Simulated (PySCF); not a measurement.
# SNF₃: geometry, NMR shifts and core binding energies

What NMR shifts and core binding energies should SNF₃ (`N#S(F)(F)F`) show?

The runs use PySCF 2.14.0, with density-fitted response routines of our own; the level of theory stands in each step. All values are computed, except where a source is named. Atoms are numbered from 0 throughout.

**The experiment to reproduce.**

From Beach, A photoelectron spectroscopic study of bonding in inorganic and organometallic compounds, PhD thesis, LBL 1985, for the gas: N1s binding energy of N0 406.1 eV; F1s binding energy of F2 695.32 eV.

The runs below are set against these values where they give the same quantity.

### 1 The molecule as given

5 atoms, charge 0, multiplicity 1; geometry from: GFN2-xTB. The atoms were then displaced at random by about 0.01 Å, so the start is not that level's minimum.

Bonds of the start (Å): N0–S1 1.41, S1–F2 1.61, S1–F3 1.60, S1–F4 1.63.

### 2 Geometry optimisation at PBE0-D3(BJ)/def2-TZVP

What the job is given:

```
{"job": {"xc": "PBE0", "basis": "def2-TZVP", "d3": "d3bj", "grid": 2, "shake": 0.01, "kind": "geom"}, "charge": 0, "multiplicity": 1}
N     -1.732760     0.535160    -0.049830
S     -1.409730     0.522800    -1.426030
F     -0.293560    -0.469410    -2.038070
F     -2.427280     0.175440    -2.607250
F     -0.820740     1.804060    -2.236240
```

Launch:

```sh
$ OMP_NUM_THREADS=2 python probes_run.py task.json out
```

This one command runs all jobs of the session in turn.

Standard output:

```text
step   0  E = -752.05766880  max force = 0.051817
step   1  E = -752.05573683  max force = 0.042138
step   2  E = -752.06204034  max force = 0.022538
step   3  E = -752.06374298  max force = 0.004993
step   4  E = -752.06379762  max force = 0.001061
step   5  E = -752.06381072  max force = 0.000316
optimisation converged
```

It took 2.8 min on 2 threads of Intel Xeon at 2.50GHz, shared host; peak memory 0.65 GiB.

Relaxation path: (the energy doesn't fall at every step)

| step | energy from step 0 (eV) | largest force component (eV/Å) |
| --- | --- | --- |
| 0 | 0.0000 | 2.6645 |
| 1 | 0.0526 | 2.1668 |
| 2 | -0.1190 | 1.1590 |
| 3 | -0.1653 | 0.2568 |
| 4 | -0.1668 | 0.0546 |
| 5 | -0.1671 | 0.0162 |

Close pairs (by a distance rule), those that changed most:

| bond | before (Å) | after (Å) | change (Å) |
| --- | --- | --- | --- |
| S1–F4 | 1.626 | 1.555 | -0.071 |
| S1–F2 | 1.614 | 1.555 | -0.059 |
| S1–F3 | 1.597 | 1.555 | -0.042 |
| N0–S1 | 1.414 | 1.409 | -0.005 |

The end geometry stands in the next job.

| at the end point | value |
| --- | --- |
| point group (found at 0.08 Å tolerance) | C3v |
| rotational constants (GHz, main isotopes) | 5.164, 4.634, 4.633 |
| dipole moment (D) | 2.09 |

### 3 NMR shieldings: PBE0/pcSseg-2

What the job is given:

```
{"job": {"kind": "nmr", "xc": "PBE0", "basis": "pcSseg-2"}, "charge": 0, "multiplicity": 1}
N     -1.535887    -0.347847    -0.303085
S     -1.364084     0.397180    -1.486239
F     -0.204848     0.124107    -2.485814
F     -2.446413     0.460120    -2.601082
F     -1.133690     1.935487    -1.481844
```

Method: GIAO PBE0/pcSseg-2 NMR shielding, non-relativistic, gas phase.

Standard output:

```text
coarse grid: 5944 points
cycle   1  E = -751.8786537036  dE =  1.409e+00  |g| = 1.015e+00  |ddm| = 2.054e+00
cycle   2  E = -751.3802325180  dE =  4.984e-01  |g| = 1.880e+00  |ddm| = 1.841e+00
cycle   3  E = -752.0236766408  dE = -6.434e-01  |g| = 3.890e-01  |ddm| = 1.441e+00
cycle   4  E = -752.0530739794  dE = -2.940e-02  |g| = 5.242e-02  |ddm| = 2.432e-01
cycle   5  E = -752.0535185617  dE = -4.446e-04  |g| = 7.999e-03  |ddm| = 2.607e-02
cycle   6  E = -752.0535301080  dE = -1.155e-05  |g| = 1.597e-03  |ddm| = 6.570e-03
cycle   7  E = -752.0535306115  dE = -5.034e-07  |g| = 3.071e-04  |ddm| = 1.260e-03
final grid: 57552 points
cycle   8  E = -752.0571323287  dE = -3.223e-05  |g| = 8.538e-03  |ddm| = 1.940e-02
cycle   9  E = -752.0570667799  dE =  6.555e-05  |g| = 1.950e-02  |ddm| = 1.803e-02
cycle  10  E = -752.0571465212  dE = -7.974e-05  |g| = 1.278e-03  |ddm| = 1.326e-02
cycle  11  E = -752.0571467560  dE = -2.348e-07  |g| = 3.728e-04  |ddm| = 6.806e-04
cycle  12  E = -752.0571467759  dE = -1.981e-08  |g| = 4.061e-05  |ddm| = 1.592e-04
cycle  13  E = -752.0571467761  dE = -2.681e-10  |g| = 1.700e-05  |ddm| = 3.347e-05
converged SCF energy = -752.0571467761

GIAO shielding tensors (ppm)
atom      isotropic    diamagn.    paramagn.     s11        s22        s33       span
  0 N       85.791     323.457    -237.667     80.655     80.783     95.934     15.279
  1 S      337.979    1047.731    -709.752     62.445     62.589    888.902    826.458
  2 F      101.915     473.206    -371.290    -41.613    -11.916    359.276    400.889
  3 F      101.754     466.761    -365.007    -41.974    -12.117    359.352    401.326
  4 F      101.546     472.268    -370.722    -42.350    -12.455    359.444    401.793
```

Wall time 55 s (2 threads of Intel Xeon at 2.50GHz, shared host); peak memory 0.99 GiB.

Shifts follow as δ = σ(reference) − σ, with reference shieldings (ppm) from runs at the same level and on the same kind of geometry: 19F CFCl3 174.3, 15N NH3 263.8, 33S CS2 513. The references are single molecules in the gas phase, so shifts against H2O, NH3, PH3, H3PO4 or CFCl3 are not on the usual liquid scales and can be off by tens of ppm. Atoms listed in one row are averaged.

| atoms | environment | σ (ppm) | δ (ppm) |
| --- | --- | --- | --- |
| N0 | nitrogen bonded to S | 85.8 | 178.0 |
| S1 | sulfur bonded to 3 F, N | 338 | 175 |
| F2, F3, F4 | fluorine bonded to S | 101.7 | 72.6 |

Charges from the same density, by scheme (e):

| atoms | Mulliken | IAO | Hirshfeld | ESP fit |
| --- | --- | --- | --- | --- |
| N0 | -0.33 | -0.83 | -0.31 | -0.51 |
| S1 | 0.93 | 2.18 | 0.52 | 0.86 |
| F2, F3, F4 | -0.20 | -0.45 | -0.07 | -0.12 |

Mayer bond orders: N0–S1 2.63, S1–F2 0.95, S1–F3 0.95, S1–F4 0.95.

Orbitals, density, ELF and potential are computed afterwards from the orbital file.

Frontier orbitals at PBE0/pcSseg-2, with the share of their density that lies nearest to each atom:

| orbital | energy (eV) | lies on |
| --- | --- | --- |
| HOMO | -9.77 | N0 65 %; S1 18 %; F2 9 % |
| LUMO | -1.14 | S1 33 %; N0 19 %; F2, F3, F4 about 16 % each |

ELF in a plane through or near 2 of the atoms.

Values, 10 rows by 14 columns:
```
0.00 0.00 0.00 0.00 0.00 0.00 0.00 0.00 0.00 0.00 0.00 0.00 0.00 0.00
0.00 0.00 0.00 0.00 0.00 0.01 0.02 0.01 0.00 0.00 0.00 0.00 0.00 0.00
0.00 0.00 0.00 0.00 0.05 0.30 0.54 0.31 0.02 0.00 0.01 0.00 0.00 0.00
0.00 0.00 0.00 0.04 0.43 0.85 0.80 0.54 0.08 0.33 0.48 0.27 0.01 0.00
0.00 0.00 0.00 0.01 0.14 0.54 0.72 0.35 0.68 0.79 0.88 0.76 0.11 0.00
0.00 0.00 0.00 0.00 0.01 0.05 0.28 0.74 0.36 0.31 0.81 0.85 0.19 0.00
0.00 0.00 0.00 0.00 0.03 0.17 0.31 0.35 0.68 0.71 0.79 0.61 0.05 0.00
0.00 0.00 0.00 0.00 0.02 0.10 0.11 0.03 0.04 0.10 0.13 0.04 0.00 0.00
0.00 0.00 0.00 0.00 0.00 0.00 0.00 0.00 0.00 0.00 0.00 0.00 0.00 0.00
0.00 0.00 0.00 0.00 0.00 0.00 0.00 0.00 0.00 0.00 0.00 0.00 0.00 0.00
```
The map spans 8.5 Å across and 7.7 Å up, centred on the molecule. Atoms in the plane (x, y in Å): N0 (1.6, 0.0), S1 (0.2, 0.0).

log10 of the density (e/Å³) in the same plane.

Ten even steps from ' ' (-4.0) to '@' (1.7):
```
                                                        
                      ......                            
                ..::::::::::::::..                      
              ..::::----------::::......                
            ..::--====++++++====--::::::::......        
          ..::--==++**####**++++==----------::::..      
          ::::--++**##%%%%##**++++==========----::..    
          ..::--==**##%%%%##************++++====::::..  
          ..::--==++**##################****++==--::..  
          ..::----==++**##%%@@@@####%%%%##**++++--::..  
          ..::----==++****%%@@@@####%%%%##**++++--::..  
          ..::--====++******############****++==--::..  
          ..::--====++******************++++====::....  
          ..::----==++++++++++++++==========----::..    
            ..::----==========--------------::::..      
              ..::::--------::::::::::::::......        
                  ....::::..............                
                      ......                            
                                                        
                                                        
```
The map spans 8.5 Å across and 7.7 Å up, centred on the molecule. Atoms in the plane (x, y in Å): N0 (1.6, 0.0), S1 (0.2, 0.0).

On the surface of density 0.002 e/bohr³ the electrostatic potential runs, from the 1st to the 99th percentile, from -1.25 V near N0 to 1.74 V near F3.

### 4 Core-electron binding energies: SCAN, X2C

What the job is given:

```
{"job": {"kind": "xps", "basis": "pcX-3", "basis_other": "pcseg-2"}, "charge": 0, "multiplicity": 1}
N     -1.535887    -0.347847    -0.303085
S     -1.364084     0.397180    -1.486239
F     -0.204848     0.124107    -2.485814
F     -2.446413     0.460120    -2.601082
F     -1.133690     1.935487    -1.481844
```

With the program's defaults for keys left out, this is: delta-SCF UKS SCAN, pcX-3 on the ionised atom, pcseg-2 elsewhere, spin-free X2C.

Standard output:

```text
ground state, core basis on atom 0 (N), 208 functions
  cycle   1  E = -753.56147987  |g| = 1.03e+00
  cycle   2  E = -752.50128794  |g| = 2.45e+00
  cycle   3  E = -753.66052732  |g| = 6.73e-01
  cycle   4  E = -753.74535216  |g| = 1.00e-01
  cycle   5  E = -753.74669906  |g| = 2.61e-02
  cycle   6  E = -753.74679627  |g| = 1.26e-02
  cycle   7  E = -753.74682757  |g| = 1.46e-03
  cycle   8  E = -753.74682862  |g| = 1.24e-03
  cycle   9  E = -753.74682809  |g| = 1.59e-04
  E(ground) = -753.75657600 Eh
hole in N 1s of atom 0
  cycle   1  E = -738.12663425  |g| = 1.86e+00
  cycle   2  E = -736.92673917  |g| = 2.38e+00
  cycle   3  E = -738.55803301  |g| = 8.82e-01
  cycle   4  E = -738.79061570  |g| = 3.43e-01
  cycle   5  E = -738.82206641  |g| = 1.29e-01
  cycle   6  E = -738.82644279  |g| = 5.43e-02
  cycle   7  E = -738.82750909  |g| = 6.87e-03
  cycle   8  E = -738.82753883  |g| = 3.49e-03
  cycle   9  E = -738.82754014  |g| = 3.72e-03
  cycle  10  E = -738.82754814  |g| = 1.08e-03
  cycle  11  E = -738.82754926  |g| = 1.47e-04
  E(ion) = -738.83907285 Eh   <S^2> = 0.7832   hole on atom = 1.000   binding energy = 405.926 eV
ground state, core basis on atom 1 (S), 219 functions
  cycle   1  E = -753.89035417  |g| = 9.44e-01
  cycle   2  E = -753.88471842  |g| = 1.67e-01
  cycle   3  E = -753.83896611  |g| = 4.83e-01
  cycle   4  E = -753.89105087  |g| = 1.84e-02
  cycle   5  E = -753.89108661  |g| = 9.78e-03
  cycle   6  E = -753.89110118  |g| = 1.46e-03
  cycle   7  E = -753.89110217  |g| = 7.57e-04
  cycle   8  E = -753.89110347  |g| = 4.62e-04
  E(ground) = -753.88227157 Eh
hole in S 1s of atom 1
  cycle   1  E = -661.37652482  |g| = 5.08e+00
  cycle   2  E = -660.26333186  |g| = 3.08e+00
  cycle   3  E = -659.94180070  |g| = 2.44e+00
  cycle   4  E = -662.32712426  |g| = 6.72e-01
  cycle   5  E = -662.14054787  |g| = 9.90e-01
  cycle   6  E = -662.54086967  |g| = 8.01e-02
  cycle   7  E = -662.54172185  |g| = 3.77e-02
  cycle   8  E = -662.54237746  |g| = 6.07e-03
  cycle   9  E = -662.54238256  |g| = 5.83e-03
  cycle  10  E = -662.54239260  |g| = 1.72e-03
  cycle  11  E = -662.54239523  |g| = 7.31e-04
  cycle  12  E = -662.54239691  |g| = 3.85e-04
  E(ion) = -662.53071897 Eh   <S^2> = 0.7540   hole on atom = 1.000   binding energy = 2485.802 eV
hole in S 2p of atom 1
  cycle   1  E = -746.96144447  |g| = 1.58e+00
  cycle   2  E = -745.91527560  |g| = 2.19e+00
  cycle   3  E = -746.91766325  |g| = 1.04e+00
  cycle   4  E = -747.26113961  |g| = 5.05e-01
  cycle   5  E = -747.35041804  |g| = 2.45e-01
  cycle   6  E = -747.37174856  |g| = 2.33e-02
  cycle   7  E = -747.37183695  |g| = 1.34e-02
  cycle   8  E = -747.37191173  |g| = 6.29e-03
  cycle   9  E = -747.37192340  |g| = 3.48e-03
  cycle  10  E = -747.37193092  |g| = 1.12e-03
  cycle  11  E = -747.37193528  |g| = 5.77e-04
  cycle  12  E = -747.37193476  |g| = 2.62e-04
  E(ion) = -747.37352610 Eh   <S^2> = 0.7553   hole on atom = 1.002   binding energy = 177.112 eV
  2p3/2 = 176.837 eV   2p1/2 = 178.082 eV
ground state, core basis on atom 2 (F), 208 functions
  cycle   1  E = -753.74512597  |g| = 2.59e-01
  cycle   2  E = -753.74345365  |g| = 9.47e-02
  cycle   3  E = -753.73217227  |g| = 2.44e-01
  cycle   4  E = -753.74533538  |g| = 1.56e-02
  cycle   5  E = -753.74537867  |g| = 2.77e-03
  cycle   6  E = -753.74537872  |g| = 8.41e-04
  cycle   7  E = -753.74537916  |g| = 5.83e-04
  cycle   8  E = -753.74537874  |g| = 2.85e-04
  E(ground) = -753.75763788 Eh
hole in F 1s of atom 2
  cycle   1  E = -727.29075608  |g| = 2.59e+00
  cycle   2  E = -726.62984329  |g| = 2.45e+00
  cycle   3  E = -727.45403556  |g| = 1.29e+00
  cycle   4  E = -727.86937370  |g| = 8.41e-01
  cycle   5  E = -728.16516062  |g| = 2.80e-01
  cycle   6  E = -728.18873134  |g| = 1.49e-01
  cycle   7  E = -728.19513334  |g| = 2.39e-02
  cycle   8  E = -728.19529835  |g| = 1.04e-02
  cycle   9  E = -728.19534842  |g| = 1.81e-03
  cycle  10  E = -728.19534959  |g| = 1.70e-03
  cycle  11  E = -728.19534958  |g| = 5.20e-04
  cycle  12  E = -728.19535092  |g| = 2.20e-04
  E(ion) = -728.21457160 Eh   <S^2> = 0.7599   hole on atom = 1.000   binding energy = 695.062 eV
```

Wall time 2.2 min (2 threads of Intel Xeon at 2.50GHz, shared host); peak memory 0.83 GiB.

Binding energies by hole, beside the orbital energy of the ground state; the difference holds orbital relaxation and, for a density functional, its self-interaction error:

| hole | stands for | environment | ΔSCF (eV; 2p as the shell's mean) | −ε (eV) | ⟨S²⟩ | measured (eV) |
| --- | --- | --- | --- | --- | --- | --- |
| N1s on N0 | N0 | nitrogen bonded to S | 405.93 | 386.8 | 0.783 | 406.10 |
| S1s on S1 | S1 | sulfur bonded to 3 F, N | 2485.80 | 2422.5 | 0.754 | – |
| S2p on S1 | S1 | sulfur bonded to 3 F, N | 177.25 | 164.8 | 0.755 | – |
| F1s on F2 | F2, F3, F4 | fluorine bonded to S | 695.06 | 669.4 | 0.760 | 695.32 |

Measured: gas; Beach, A photoelectron spectroscopic study of bonding in inorganic and organometallic compounds, PhD thesis, LBL 1985.

Each hole run stands for the others of its class of like atoms.

With the spin-orbit splitting: S1 2p3/2 176.84, 2p1/2 178.08 eV. The table gives each 2p level as the mean over the whole 2p shell (two parts 2p3/2, one part 2p1/2), which differs a little from the single hole in the log.

### 5 Outcome

```
                                                                 quantity                 value
                                                              point group                   C3v
                                     rotational constants (main isotopes)  5.16, 4.63, 4.63 GHz
                                   15N shifts against NH3 (PBE0/pcSseg-2)             178.0 ppm
                                   33S shifts against CS2 (PBE0/pcSseg-2)               175 ppm
19F shifts against CFCl3 (PBE0/pcSseg-2, means over atoms taken as alike)              72.6 ppm
                                    surface potential, 1st and 99th percentile    -1.25 V and 1.74 V
                                         N1s binding energies, SCAN/pcX-3          N0 405.93 eV
                                         S1s binding energies, SCAN/pcX-3         S1 2485.80 eV
                                         S2p binding energies, SCAN/pcX-3          S1 177.25 eV
                                         F1s binding energies, SCAN/pcX-3          F2 695.06 eV
```

In words: Relaxing lowered the energy by 0.167 eV in 5 steps; the close pair that moved most is S1–F4, from 1.626 to 1.555 Å. At PBE0/pcSseg-2: The largest span, 826 ppm, is at S1, where the paramagnetic term is -710 ppm. At SCAN/pcX-3, against 2 measured binding energies, the mean signed error is -0.22 eV.
